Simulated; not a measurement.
GaSb:
```cif
data_Ga4Sb4
_chemical_formula_sum 'Sb4 Ga4'
_space_group_name_H-M_alt 'F-43m'
_space_group_IT_number 216
_space_group_name_Hall 'F -4 2 3'
_cell_length_a 6.21380
_cell_length_b 6.21380
_cell_length_c 6.21380
_cell_angle_alpha 90.000
_cell_angle_beta 90.000
_cell_angle_gamma 90.000
loop_
_atom_site_label
_atom_site_type_symbol
_atom_site_symmetry_multiplicity
_atom_site_Wyckoff_symbol
_atom_site_fract_x
_atom_site_fract_y
_atom_site_fract_z
_atom_site_occupancy
Sb1 Sb 4 c 0.25000 0.25000 0.25000 1
Ga1 Ga 4 a 0.00000 0.00000 0.00000 1
```
(The calculation used a cell of 2 atoms; values per cell refer to that cell.)

Relaxed with PBE.

Q: Decompose the optical modes at the zone centre into irreducible representations, and say which are infrared and Raman allowed.

A: Point group -43m: Γ_opt = T2. Infrared: T2. Raman: T2.

Q: Assign frequencies (DFPT, the unnamed program at the PBE level (PAW)).

A: T2 208 cm⁻¹.

The cell was relaxed with PBE under the symmetry of its start; phonons on a q-mesh show no instability. The measured gap is 0.84 eV (E0, Γ; static lattice; as given in arXiv:2302.06325), which this level misses. As this level gives no gap, phonon frequencies hold no LO–TO term and depend on the k-mesh and smearing (Fermi–Dirac, 0.1 eV here). Scalar-relativistic: spin–orbit coupling is off unless named, which matters more the heavier the elements.

Potentials: the later of the program's two PAW sets.
